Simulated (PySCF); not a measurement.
# difluoromethane: ΔSCF against reference XPS values

What was measured (core binding energies): C 1s of C2 296.35 eV [1]; C 1s of C2 296.35 eV [2]; F 1s of F1/F3 693.65 eV [3]. Sources and the comparison follow the method.

Compound: difluoromethane, CH₂F₂.
Structure used (GFN2-xTB), in Å, numbered top down from 1:
```
atom  x, y, z in Å
F1    -1.062    0.749   -0.067
C2    -0.001   -0.073   -0.001
F3     1.113    0.680    0.021
H4    -0.057   -0.650    0.932
H5     0.016   -0.703   -0.901
```

The calculation used delta-SCF UKS SCAN, pcX-2 on the ionised atom, pcseg-1 elsewhere, spin-free X2C (PySCF). Vertical ΔSCF values, vacuum level as zero.

```tsv
atom	environment	level	this calculation (eV)	reference (eV)	difference (eV)	source
C2	CF2 carbon	C 1s	296.26	296.35	-0.09	[1]
C2	CF2 carbon	C 1s	296.26	296.35	-0.09	[2]
F1/F3	fluorine of a CF2 group	F 1s	693.69	693.65	+0.04	[3]
```

[1] measured, gas; Thomas, Saethre, Boerve, Bozek, Huttula, Kukk, J. Phys. Chem. A 2004, 108, 4983 (carbon 1s photoelectron spectroscopy of halomethanes) Note: vertical.
[2] measured, gas; Wang, Chong, Molecules 2025, 30, 2887 (The role of exchange energy in modeling core-electron binding energies of strongly polar bonds) Note: vertical.
[3] measured, gas; Chong, Molecules 2021, 26, 1947 (electron spectra of vapor-phase indole and four azaindoles)

How far is it from the measured entries?

Over the 2 different measured values (2 distinct lines) the mean signed difference is -0.02 eV, the mean unsigned one 0.07 eV and the largest 0.09 eV. The calculation is vertical and has no vibrational structure, and measured positions depend on the energy calibration.

The first atom of each set that the bonding makes equivalent was ionised and stands for the set. Geometry: GFN2-xTB; no solvent, vibrations or thermal averaging.

Timing: the PySCF run behind this (5 atoms in its input) took 3 s of wall time on one thread (processor not recorded).
